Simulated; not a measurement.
**CH₅ (doublet): correlated methods under varied settings at distance C1–H5 along a hydrogen transfer = 1.209 Å**

Aim: run CH₅ (doublet) at one geometry under a spread of methods and options, and see what each costs and gives.

The runs use an electronic-structure code, Gaussian basis; the settings change from run to run.

3 further runs of the same task are left out: 3 that didn't finish.

### Step 1. What is computed

The geometry derives from fragments relaxed apart (PBE0/def2-TZVP) and kept rigid, so it is no stationary point. A hydrogen atom is moved between rigid fragments.

6 atoms, charge 0, spin multiplicity 2.

Atoms are counted from 1 here; the program's logs count them from 0.

Bond lengths: C1–H2 1.090 Å, C1–H3 1.090 Å, C1–H4 1.090 Å, C1–H5 1.209 Å. Angles: H2–C1–H3 109.5°, H2–C1–H4 109.5°, H2–C1–H5 109.5°, H3–C1–H4 109.5°, H3–C1–H5 109.5°, H4–C1–H5 109.5°.

### Step 2. NEVPT4(SD)(1,2)/6-31G

in.yaml reads:

```yaml
crystal:
  periodic: [false, false, false]
  atoms:
    - {symbol: C, position_ang: [-0.132027, 0.000000, 0.000000]}
    - {symbol: H, position_ang: [-0.495233, 1.027301, 0.000000]}
    - {symbol: H, position_ang: [-0.495233, -0.513650, 0.889668]}
    - {symbol: H, position_ang: [-0.495233, -0.513650, -0.889669]}
    - {symbol: H, position_ang: [1.076973, 0.000000, 0.000000]}
    - {symbol: H, position_ang: [1.981973, 0.000000, 0.000000]}
basis:
  gaussian: {orbitals: 6-31G}
magnetization: {spin_polarized: false, initial_magnetization: 1}
correlation: {method: fic_nevpt4_sd, electrons: valence, active_space: {window: {electrons: 1, orbitals: 2}}}
accuracy: high
```

Launch:

```
$ dft run in.yaml --threads 1 --pin off --events-out ev --progress --plain --max-ram 2393MiB
```

The log of the run:

```text
Functional definition: HF
  name "HF"
  cite "Fock, Z. Phys. 61, 126 (1930) doi:10.1007/BF01340294"
  parent pbe
  exchange = exact_x
  correlation = 0
464 factors; integrals over basis functions are off by at most 2.6e-9 eV
mean field evaluation 1: about -1104.8637 eV, gradient 1.4e1 eV
mean field evaluation 2: about -1104.8599 eV, gradient 1.4e1 eV
mean field evaluation 4: about -1105.5250 eV, gradient 1.9e0 eV
mean field evaluation 8: about -1105.5558 eV, gradient 6.9e-3 eV
mean field -1105.55581307 eV, -40.6284267577 hartree, gradient 3.0e-8 eV, S^2 0.750000; 0 other end points of the search recorded, 0 dependent functions left out
reference -1105.55581307 eV, -40.6284267577 hartree; 6, 5 occupied and 13, 14 virtual orbitals, 464 factors
state -1105.55581307 eV, -40.6284267577 hartree
state -1105.55581307 eV, -40.6284267577 hartree; corrected -1109.12742593 eV, -40.7596811095 hartree
WARN: 1 active orbitals are nearly empty or full. The corrections depend on them more than the energy does, and are more stable in an active space without them
Total energy: -1109.12742593 eV, -40.7596811095 hartree
```

Wall time 0.33 s (1 thread of Arm Neoverse V1, shared host).

From the report: 2 determinants; active occupations 1.00, 0.00. The report marks this result as in doubt.

### Step 3. HF/6-31G*

in.yaml, as its differences from that of step 2:

```diff
@@ -10,5 +10,5 @@
 basis:
-  gaussian: {orbitals: 6-31G}
-magnetization: {spin_polarized: false, initial_magnetization: 1}
-correlation: {method: fic_nevpt4_sd, electrons: valence, active_space: {window: {electrons: 1, orbitals: 2}}}
-accuracy: high
+  gaussian: {orbitals: "6-31G*"}
+magnetization: {spin_polarized: true, initial_magnetization: 1}
+hamiltonian: {xc: hf}
+output: {forces: true, orbitals: {seedname: orbitals}}
```

Same command.

The log of the run (excerpt; [...] marks lines left out):

```text
Functional definition: HF
  name "HF"
  cite "Fock, Z. Phys. 61, 126 (1930) doi:10.1007/BF01340294"
  parent pbe
[...]
302 factors; integrals over basis functions are off by at most 8.0e-4 eV
[...]
mean field -1106.13987935 eV, -40.6498907975 hartree, gradient 9.2e-6 eV, S^2 0.773111; 0 other end points of the search recorded, 0 dependent functions left out
[...]
reference -1106.13987935 eV, -40.6498907975 hartree; 6, 5 occupied and 19, 20 virtual orbitals, 302 factors
Total energy: -1106.13987935 eV, -40.6498907975 hartree
Atom 0 at    -0.132027     0.000000     0.000000 Å, force    -1.686665     0.000018    -0.000000 eV/Å
Atom 1 at    -0.495233     1.027301     0.000000 Å, force     0.365273    -0.136920    -0.000000 eV/Å
Atom 2 at    -0.495233    -0.513650     0.889668 Å, force     0.365267     0.068451    -0.118565 eV/Å
Atom 3 at    -0.495233    -0.513650    -0.889669 Å, force     0.365267     0.068451     0.118565 eV/Å
Atom 4 at     1.076973     0.000000     0.000000 Å, force    -1.697408    -0.000000    -0.000000 eV/Å
Atom 5 at     1.981973     0.000000     0.000000 Å, force     2.288266    -0.000000    -0.000000 eV/Å
Dipole moment:    -0.153342    -0.000000     0.000000 e Å
```

Run time: 0.15 s. Hardware: 1 thread of Arm Neoverse V1, shared host.

From the report: ⟨S²⟩ of the determinant 0.773 (pure doublet: 0.75).

### Step 4. NEVPT4(SD)(3,4)/6-31G

in.yaml, as its differences from that of step 3:

```diff
@@ -10,5 +10,5 @@
 basis:
-  gaussian: {orbitals: "6-31G*"}
-magnetization: {spin_polarized: true, initial_magnetization: 1}
-hamiltonian: {xc: hf}
-output: {forces: true, orbitals: {seedname: orbitals}}
+  gaussian: {orbitals: 6-31G}
+magnetization: {spin_polarized: false, initial_magnetization: 1}
+correlation: {method: fic_nevpt4_sd, electrons: valence, active_space: {window: {electrons: 3, orbitals: 4}}}
+accuracy: high
```

The command is unchanged.

The log of the run (excerpt; [...] marks lines left out):

```text
Functional definition: HF
  name "HF"
  cite "Fock, Z. Phys. 61, 126 (1930) doi:10.1007/BF01340294"
  parent pbe
[...]
464 factors; integrals over basis functions are off by at most 2.6e-9 eV
[...]
mean field -1105.55581307 eV, -40.6284267577 hartree, gradient 3.0e-8 eV, S^2 0.750000; 0 other end points of the search recorded, 0 dependent functions left out
reference -1105.55581307 eV, -40.6284267577 hartree; 6, 5 occupied and 13, 14 virtual orbitals, 464 factors
state -1106.32152510 eV, -40.6565661558 hartree
state -1106.32152510 eV, -40.6565661558 hartree; corrected -1109.14550662 eV, -40.7603455625 hartree
state -1106.04619461 eV, -40.6464479467 hartree
state -1106.04619461 eV, -40.6464479467 hartree; corrected -1109.12515726 eV, -40.7595977371 hartree
state -1106.32152510 eV, -40.6565661558 hartree; corrected -1109.14550662 eV, -40.7603455625 hartree
Total energy: -1109.14550662 eV, -40.7603455625 hartree
```

It took 0.54 s on 1 thread of Arm Neoverse V1, shared host.

From the report: 24 determinants; active occupations 1.97, 1.00, 0.02, 0.00.

### Step 5. BCCD/6-31G

in.yaml, as its differences from that of step 4:

```diff
@@ -12,3 +12,4 @@
 magnetization: {spin_polarized: false, initial_magnetization: 1}
-correlation: {method: fic_nevpt4_sd, electrons: valence, active_space: {window: {electrons: 3, orbitals: 4}}}
-accuracy: high
+hamiltonian: {xc: {name: PBE}, pseudopotentials: {relativity: none}}
+correlation: {method: bccd, electrons: outside_noble_gas}
+output: {forces: true}
```

The command is unchanged.

The log of the run (excerpt; [...] marks lines left out):

```text
Functional definition: PBE
  name "PBE"
  cite "Perdew, Burke & Ernzerhof, Phys. Rev. Lett. 77, 3865 (1996) doi:10.1103/PhysRevLett.77.3865"
  parent pbe
[...]
287 factors; integrals over basis functions are off by at most 5.8e-4 eV
[...]
mean field -1113.36475828 eV, -40.9154002010 hartree, gradient 5.8e-6 eV, S^2 0.750000; 0 other end points of the search recorded, 0 dependent functions left out
[...]
1 core orbitals not correlated: weight in the atoms' cores, before any rotation towards them, 1.000 or more for the frozen orbitals, at most 0.000 for the correlated occupied ones
reference -1105.46177955 eV, -40.6249710895 hartree; 5, 4 occupied and 13, 14 virtual orbitals, 287 factors
second order -2.94113090 eV of doubles, -0.18818191 eV of singles
cycle   1  -3.49499910 eV  change   -3.7e-1 eV  update   4.9e-2
[...]
cycle  10  -3.67443416 eV  change   -1.6e-6 eV  update   1.6e-6
[...]
Total energy: -1109.13621371 eV, -40.7600040542 hartree
Atom 0 at    -0.132027     0.000000     0.000000 Å, force    -1.331742     0.000017    -0.000000 eV/Å
Atom 1 at    -0.495233     1.027301     0.000000 Å, force     0.156786     0.445824    -0.000000 eV/Å
Atom 2 at    -0.495233    -0.513650     0.889668 Å, force     0.156780    -0.222921     0.386107 eV/Å
Atom 3 at    -0.495233    -0.513650    -0.889669 Å, force     0.156780    -0.222921    -0.386107 eV/Å
Atom 4 at     1.076973     0.000000     0.000000 Å, force    -1.315008    -0.000000    -0.000000 eV/Å
Atom 5 at     1.981973     0.000000     0.000000 Å, force     2.176403     0.000000     0.000000 eV/Å
Dipole moment:    -0.144399    -0.000000    -0.000000 e Å
```

Run time: 1.3 s. Hardware: 1 thread of Arm Neoverse V1, shared host.

From the report: correlation -3.6744 eV; largest double amplitude 0.06.

### Step 6. CCSDT(Q) on UHF/6-31G

in.yaml, as its differences from that of step 5:

```diff
@@ -11,5 +11,4 @@
   gaussian: {orbitals: 6-31G}
-magnetization: {spin_polarized: false, initial_magnetization: 1}
-hamiltonian: {xc: {name: PBE}, pseudopotentials: {relativity: none}}
-correlation: {method: bccd, electrons: outside_noble_gas}
-output: {forces: true}
+magnetization: {spin_polarized: true, initial_magnetization: 1}
+correlation: {method: ccsdt_q, electrons: outside_noble_gas, diis_vectors: 12}
+accuracy: high
```

Same command.

The log of the run (excerpt; [...] marks lines left out):

```text
Functional definition: HF
  name "HF"
  cite "Fock, Z. Phys. 61, 126 (1930) doi:10.1007/BF01340294"
  parent pbe
[...]
464 factors; integrals over basis functions are off by at most 2.6e-9 eV
[...]
mean field -1105.76908281 eV, -40.6362642762 hartree, gradient 1.7e-8 eV, S^2 0.773589; 1 other end points of the search recorded, 0 dependent functions left out
1 core orbitals not correlated: weight in the atoms' cores, before any rotation towards them, 1.000 or more for the frozen orbitals, at most 0.000 for the correlated occupied ones
reference -1105.76908281 eV, -40.6362642762 hartree; 5, 4 occupied and 13, 14 virtual orbitals, 464 factors
second order -2.78093604 eV of doubles, -0.00000000 eV of singles
cycle   1  -3.17894534 eV  change   -4.0e-1 eV  update   5.0e-2
[...]
cycle  20  -3.45022673 eV  change  -9.0e-10 eV  update  4.7e-10
perturbative correction -0.00269254 eV, -0.0000989491 hartree
Total energy: -1109.22200208 eV, -40.7631567189 hartree
```

Wall time 3 s (1 thread of Arm Neoverse V1, shared host).

From the report: ⟨S²⟩ of the determinant 0.774 (pure doublet: 0.75); correlation -3.4529 eV; T1 0.009; largest double amplitude 0.06.

### Step 7. NEVPT4(SD)(3,9)/6-31G

in.yaml, as its differences from that of step 6:

```diff
@@ -11,4 +11,3 @@
   gaussian: {orbitals: 6-31G}
-magnetization: {spin_polarized: true, initial_magnetization: 1}
-correlation: {method: ccsdt_q, electrons: outside_noble_gas, diis_vectors: 12}
-accuracy: high
+magnetization: {spin_polarized: false, initial_magnetization: 1}
+correlation: {method: fic_nevpt4_sd, electrons: outside_noble_gas, active_space: {window: {electrons: 3, orbitals: 9}}}
```

The command is unchanged.

The log of the run (excerpt; [...] marks lines left out):

```text
Functional definition: HF
  name "HF"
  cite "Fock, Z. Phys. 61, 126 (1930) doi:10.1007/BF01340294"
  parent pbe
[...]
287 factors; integrals over basis functions are off by at most 5.8e-4 eV
[...]
mean field -1105.55575300 eV, -40.6284245501 hartree, gradient 9.0e-6 eV, S^2 0.750000; 0 other end points of the search recorded, 0 dependent functions left out
reference -1105.55575300 eV, -40.6284245501 hartree; 6, 5 occupied and 13, 14 virtual orbitals, 287 factors
state -1106.45567201 eV, -40.6614959637 hartree
state -1106.45567201 eV, -40.6614959637 hartree; corrected -1109.13847558 eV, -40.7600871765 hartree
state -1106.20187313 eV, -40.6521690271 hartree
state -1106.20187313 eV, -40.6521690271 hartree; corrected -1109.11886326 eV, -40.7593664371 hartree
state -1106.45567201 eV, -40.6614959637 hartree; corrected -1109.13847558 eV, -40.7600871765 hartree
[...]
WARN: 1 active orbitals are nearly empty or full. The corrections depend on them more than the energy does, and are more stable in an active space without them
Total energy: -1109.13847558 eV, -40.7600871765 hartree
```

Run time: 4.4 s. Hardware: 1 thread of Arm Neoverse V1, shared host; peak memory 0.31 GiB.

From the report: 232 determinants; active occupations 1.97, 1.00, 0.02, 0.00, 0.00, 0.00, 0.00, 0.00, 0.00. The report marks this result as in doubt.

### Step 8. MRCISD+Q(relaxed)(5,7)/6-31G

in.yaml, as its differences from that of step 7:

```diff
@@ -10,4 +10,5 @@
 basis:
-  gaussian: {orbitals: 6-31G}
+  gaussian: {orbitals: 6-31G, point_charges: [{charge: 0.50, position_ang: [6.801, -0.773, 0.591]}]}
 magnetization: {spin_polarized: false, initial_magnetization: 1}
-correlation: {method: fic_nevpt4_sd, electrons: outside_noble_gas, active_space: {window: {electrons: 3, orbitals: 9}}}
+correlation: {method: fic_mrcisd_q_relaxed, electrons: valence, active_space: {window: {electrons: 5, orbitals: 7}}}
+scf: {lower_state_search: off}
```

Launched as before.

The log of the run (excerpt; [...] marks lines left out):

```text
Functional definition: HF
  name "HF"
  cite "Fock, Z. Phys. 61, 126 (1930) doi:10.1007/BF01340294"
  parent pbe
[...]
287 factors; integrals over basis functions are off by at most 5.8e-4 eV
[...]
mean field -1105.59351919 eV, -40.6298124319 hartree, gradient 8.9e-6 eV, S^2 0.750000; 0 other end points of the search recorded, 0 dependent functions left out
reference -1105.59351919 eV, -40.6298124319 hartree; 6, 5 occupied and 13, 14 virtual orbitals, 287 factors
state -1106.81617942 eV, -40.6747443668 hartree
contracted CI cycle   1: correlation 0.00000000 eV, 0.0000000000 hartree, residual 1.19e1 eV
contracted CI cycle   2: correlation -2.19719725 eV, -0.0807455096 hartree, residual 2.82e0 eV
contracted CI cycle   3: correlation -2.32867076 eV, -0.0855770719 hartree, residual 9.82e-1 eV
contracted CI cycle   4: correlation -2.34335903 eV, -0.0861168559 hartree, residual 4.19e-1 eV
contracted CI cycle   5: correlation -2.34607069 eV, -0.0862165076 hartree, residual 1.49e-1 eV
contracted CI cycle   6: correlation -2.34640033 eV, -0.0862286217 hartree, residual 4.97e-2 eV
contracted CI cycle   7: correlation -2.34644313 eV, -0.0862301945 hartree, residual 1.85e-2 eV
contracted CI cycle   8: correlation -2.34645004 eV, -0.0862304484 hartree, residual 7.73e-3 eV
contracted CI cycle   9: correlation -2.34645123 eV, -0.0862304921 hartree, residual 3.40e-3 eV
contracted CI cycle  10: correlation -2.34645144 eV, -0.0862304999 hartree, residual 1.30e-3 eV
state -1106.81617942 eV, -40.6747443668 hartree; corrected -1109.26835017 eV, -40.7648599796 hartree
Total energy: -1109.26835017 eV, -40.7648599796 hartree
Checks for a lower state left out: stability, starts, cluster_reference, orbital_swaps, neighbouring_geometries, increment
```

It took 2.2 s on 1 thread of Arm Neoverse V1, shared host.

From the report: 735 determinants; active occupations 1.98, 1.98, 1.00, 0.02, 0.02, 0.00, 0.00.

### Step 9. CCSDT(Q)/B on UHF/6-31G

in.yaml reads:

```yaml
crystal:
  periodic: [false, false, false]
  atoms:
    - {symbol: C, position_ang: [-0.132027, 0.000000, 0.000000]}
    - {symbol: H, position_ang: [-0.495233, 1.027301, 0.000000]}
    - {symbol: H, position_ang: [-0.495233, -0.513650, 0.889668]}
    - {symbol: H, position_ang: [-0.495233, -0.513650, -0.889669]}
    - {symbol: H, position_ang: [1.076973, 0.000000, 0.000000]}
    - {symbol: H, position_ang: [1.981973, 0.000000, 0.000000]}
basis:
  gaussian: {orbitals: 6-31G}
magnetization: {spin_polarized: true, initial_magnetization: 1}
correlation: {method: ccsdt_q_b, electrons: outside_noble_gas}
```

The command is unchanged.

The log of the run (excerpt; [...] marks lines left out):

```text
Functional definition: HF
  name "HF"
  cite "Fock, Z. Phys. 61, 126 (1930) doi:10.1007/BF01340294"
  parent pbe
[...]
441 factors; integrals over basis functions are off by at most 2.2e-7 eV
[...]
mean field -1105.76908278 eV, -40.6362642750 hartree, gradient 3.7e-6 eV, S^2 0.773589; 1 other end points of the search recorded, 0 dependent functions left out
1 core orbitals not correlated: weight in the atoms' cores, before any rotation towards them, 1.000 or more for the frozen orbitals, at most 0.000 for the correlated occupied ones
reference -1105.76908278 eV, -40.6362642750 hartree; 5, 4 occupied and 13, 14 virtual orbitals, 441 factors
second order -2.78093604 eV of doubles, -0.00000000 eV of singles
cycle   1  -3.17894534 eV  change   -4.0e-1 eV  update   5.0e-2
[...]
cycle  13  -3.45022693 eV  change    8.6e-7 eV  update   3.1e-7
perturbative correction -0.00266998 eV, -0.0000981200 hartree
Total energy: -1109.22197969 eV, -40.7631558959 hartree
```

Wall time 2.8 s (1 thread of Arm Neoverse V1, shared host).

From the report: ⟨S²⟩ of the determinant 0.774 (pure doublet: 0.75); correlation -3.4529 eV; T1 0.009; largest double amplitude 0.06.

### Step 10. The runs in one table


```tsv
level	correlated	functions	energy (eV)	from FCI (meV)	time
NEVPT4(SD)(1,2)/6-31G †	valence	19	-1109.1274		0.33 s
HF/6-31G*		25	-1106.1399		0.15 s
NEVPT4(SD)(3,4)/6-31G	valence	19	-1109.1455		0.54 s
BCCD/6-31G (on PBE orbitals)	outside noble gas	19	-1109.1362		1.3 s
CCSDT(Q) on UHF/6-31G	outside noble gas	19	-1109.2220	0.1	3 s
NEVPT4(SD)(3,9)/6-31G †	outside noble gas	19	-1109.1385	83.6	4.4 s
MRCISD+Q(relaxed)(5,7)/6-31G (beside a point charge)	valence	19	-1109.2684		2.2 s
CCSDT(Q)/B on UHF/6-31G	outside noble gas	19	-1109.2220	0.1	2.8 s
```

### Step 11. What came out

| quantity | value |
| --- | --- |
| runs | 8 |
| quickest | HF/6-31G*, 0.15 s |
| slowest | NEVPT4(SD)(3,9)/6-31G †, 4.4 s |

In words: Total energies in different bases, with other cores or another treatment of relativity can't be set against each other. NEVPT4(SD)(3,9)/6-31G † took 29 times as long as HF/6-31G*; the jobs differ in more than the method. Among the correlated runs with a miss given, it spans +0 to +84 meV.
